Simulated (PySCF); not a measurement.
# SiH3S (SMILES [SiH2]S) at UB3LYP/STO-3G

Aim: the vertical ionisation energy of SiH3S at UB3LYP/STO-3G, from 2 runs. Input form: a Python script.

The calculation is run with PySCF 2.14.0.

6 further runs of the same task are left out: 6 set aside as unsound or not needed.

## Step 1: The molecule

SiH3S: 5 atoms, total charge 0, spin state doublet. SMILES: `[SiH2]S`. The coordinates come from a PBE0-D4/def2-TZVP relaxation. This is one conformer, not always the lowest.

Bond lengths: Si1–S2 2.132 Å, Si1–H3 1.492 Å, Si1–H4 1.488 Å, S2–H5 1.344 Å. Angles: Si1–S2–H5 94.7°, S2–Si1–H3 111.4°, S2–Si1–H4 105.0°, H3–Si1–H4 110.5°.

## Step 2: A single-point energy at UB3LYP/STO-3G

Contents of run.py:

```python
from pyscf import gto, dft

mol = gto.Mole()
mol.atom = '''
Si  -0.096300  -0.694000  -0.309300
S    0.273100   1.406000  -0.294500
H   -0.094500  -1.256800   1.073000
H   -1.440300  -0.843200  -0.929900
H    1.407800   1.314300   0.419300
'''
mol.max_memory = 1860
mol.basis = 'sto-3g'
mol.charge = 0
mol.verbose = 4
mol.spin = 1
mol.build()

calc0 = dft.UKS(mol, xc='b3lyp')
calc0.conv_tol = 1e-10
calc0.grids.level = 5
calc0.kernel()
if not calc0.converged:
    calc0 = calc0.newton().run(calc0.mo_coeff, calc0.mo_occ)

e_tot = calc0.e_tot
print('E(%s) = %.9f' % ('B3LYP', e_tot))
```

Command:

```console
$ OMP_NUM_THREADS=1 python run.py
```

Log:

```text
PySCF version 2.14.0

[INPUT] num. atoms = 5
[INPUT] num. electrons = 33
[INPUT] charge = 0
[INPUT] spin (= nelec alpha-beta = 2S) = 1
[INPUT] symmetry False subgroup None
[INPUT] Mole.unit = angstrom
[INPUT] Symbol           X                Y                Z      unit          X                Y                Z       unit  Magmom
[INPUT]  1 Si    -0.096300000000  -0.694000000000  -0.309300000000 AA   -0.181980625796  -1.311469930448  -0.584492290328 Bohr   0.0
[INPUT]  2 S      0.273100000000   1.406000000000  -0.294500000000 AA    0.516084204619   2.656954931138  -0.556524343684 Bohr   0.0
[INPUT]  3 H     -0.094500000000  -1.256800000000   1.073000000000 AA   -0.178579118771  -2.375007793353   2.027676131658 Bohr   0.0
[INPUT]  4 H     -1.440300000000  -0.843200000000  -0.929900000000 AA   -2.721772537211  -1.593417068233  -1.757256323233 Bohr   0.0
[INPUT]  5 H      1.407800000000   1.314300000000   0.419300000000 AA    2.660356438163   2.483667045516   0.792362164030 Bohr   0.0

nuclear repulsion = 80.9278954524049
number of shells = 13
number of NR pGTOs = 63
number of NR cGTOs = 21
basis = sto-3g
ecp = {}

******** <class 'pyscf.dft.uks.UKS'> ********
method = UKS
initial guess = minao
damping factor = 0
level_shift factor = 0
DIIS = <class 'pyscf.scf.diis.CDIIS'>
diis_start_cycle = 1
diis_space = 8
diis_damp = 0
SCF conv_tol = 1e-10
SCF conv_tol_grad = None
SCF max_cycles = 50
direct_scf = True
direct_scf_tol = 1e-13
number electrons alpha = 17  beta = 16
XC library pyscf.dft.libxc version 7.0.0
    S. Lehtola, C. Steigemann, M. J.T. Oliveira, and M. A.L. Marques.,  SoftwareX 7, 1–5 (2018)
XC functionals = b3lyp
    P. J. Stephens, F. J. Devlin, C. F. Chabalowski, and M. J. Frisch.,  J. Phys. Chem. 98, 11623 (1994)
radial grids:
    Treutler-Ahlrichs [JCP 102, 346 (1995); DOI:10.1063/1.469408] (M4) radial grids

becke partition: Becke, JCP 88, 2547 (1988); DOI:10.1063/1.454033
pruning grids: <function nwchem_prune>
grids dens level: 5
symmetrized grids: False
atomic radii adjust function: <function treutler_atomic_radii_adjust>
small_rho_cutoff = 0
Set gradient conv threshold to 1e-05
tot grids = 157224
init E= -681.26431262858
[... the frontier-level lines of each cycle are left out ...]

cycle= 1 E= -681.63514058181  delta_E= -0.371  |g|= 0.17  |ddm|= 1.88
cycle= 2 E= -681.616581448463  delta_E= 0.0186  |g|= 0.223  |ddm|= 0.818
cycle= 3 E= -681.663852372022  delta_E= -0.0473  |g|= 0.0183  |ddm|= 0.518
cycle= 4 E= -681.664277694835  delta_E= -0.000425  |g|= 0.00305  |ddm|= 0.0555
cycle= 5 E= -681.664296532071  delta_E= -1.88e-05  |g|= 0.00104  |ddm|= 0.0138
cycle= 6 E= -681.664298567392  delta_E= -2.04e-06  |g|= 0.000335  |ddm|= 0.00439
cycle= 7 E= -681.664298799915  delta_E= -2.33e-07  |g|= 6.45e-05  |ddm|= 0.0016
cycle= 8 E= -681.664298808059  delta_E= -8.14e-09  |g|= 1.58e-05  |ddm|= 0.000275
cycle= 9 E= -681.66429880852  delta_E= -4.62e-10  |g|= 4.22e-06  |ddm|= 6.67e-05
cycle= 10 E= -681.664298808551  delta_E= -3.09e-11  |g|= 7.38e-07  |ddm|= 1.68e-05
Extra cycle  E= -681.66429880855  delta_E= 9.09e-13  |g|= 3.05e-07  |ddm|= 2.94e-06
converged SCF energy = -681.66429880855  <S^2> = 0.75095987  2S+1 = 2.0009596
E(B3LYP) = -681.664298809
```

Wall time 4.5 s (1 thread of Arm Neoverse V2, shared host); peak memory 0.21 GiB.

## Step 3: The singlet cation, same level

Contents of calc.py:

```python
from pyscf import gto, dft

mol = gto.Mole()
mol.atom = '''
Si    -0.181981    -1.311470    -0.584492
S      0.516084     2.656955    -0.556524
H     -0.178579    -2.375008     2.027676
H     -2.721773    -1.593417    -1.757256
H      2.660356     2.483667     0.792362
'''
mol.verbose = 3
mol.basis = 'sto-3g'
mol.max_memory = 1860
mol.unit = 'bohr'
mol.charge = 1
mol.build()

myscf = dft.RKS(mol, xc='b3lyp')
myscf.conv_tol = 1e-10
myscf.grids.level = 5
myscf.kernel()
if not myscf.converged:
    myscf = myscf.newton().run(myscf.mo_coeff, myscf.mo_occ)

e_final = myscf.e_tot
print('E = %.10f Eh' % e_final)
```

Command:

```console
$ OMP_NUM_THREADS=1 python calc.py
```

Log:

```text
converged SCF energy = -681.462113797853
E = -681.4621137979 Eh
```

Wall time 2.9 s (1 thread of Arm Neoverse V2, shared host); peak memory 0.2 GiB.

## Step 4: Outcome

Level: UB3LYP/STO-3G.

```
                                          quantity          value
                       doublet SiH3S: total energy  -681.66430 Eh
                      doublet SiH3S: dipole moment         0.98 D
 doublet SiH3S: HOMO energy (highest over α and β)       -2.30 eV
  doublet SiH3S: LUMO energy (lowest over α and β)        0.87 eV
                               doublet SiH3S: ⟨S²⟩          0.751
                      singlet cation: total energy  -681.46211 Eh
                       singlet cation: HOMO energy      -12.25 eV
                       singlet cation: LUMO energy       -8.58 eV
                     singlet cation: HOMO–LUMO gap        3.67 eV
vertical ionisation energy (to the singlet cation)       5.502 eV
```

What this shows: Removing an electron at fixed nuclei costs 5.50 eV (531 kJ/mol). Only the singlet of the ionised species was computed; a triplet could lie lower. In a minimal basis such a difference can be off by several eV, whatever the method. Mulliken charges (doublet SiH3S) run from -0.14 on H4 to +0.34 on Si1.
